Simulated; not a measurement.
Results of r²SCAN (PAW) for rock-salt ScN.

Settings: plane-wave cutoff 560 eV, 14×14×14 k mesh, Fermi–Dirac smearing 0.01 eV, scalar-relativistic PAW data made under PBE.

The cell has the measured lattice: a = 4.5010 Å, b = 4.5010 Å, c = 4.5010 Å, α = 90.00°, β = 90.00°, γ = 90.00°.

**Question.** Estimate the band gap, smallest direct gap on the k points sampled and direct gap at Γ that the calculation returns.

**Answer.** 
- band gap = 0.33 eV (indirect)
- smallest direct gap on the k points sampled = 1.30 eV
- direct gap at Γ = 2.81 eV

Measured, for comparison: band gap 0.9 ± 0.1 eV (temperature not stated, not corrected to a static lattice, indirect Γ-X, our sources range from 0.90 to 1.30; as tabulated in Qteish et al. (2006), arXiv:cond-mat/0611435). Computed (rounded) less measured: band gap not scored (sources differ).

Note: cell and atoms aren't relaxed at this level (pressure -0.4 GPa).

The computed numbers hold no vibrational or temperature effects.

The program is a quantum-chemistry and plane-wave code.
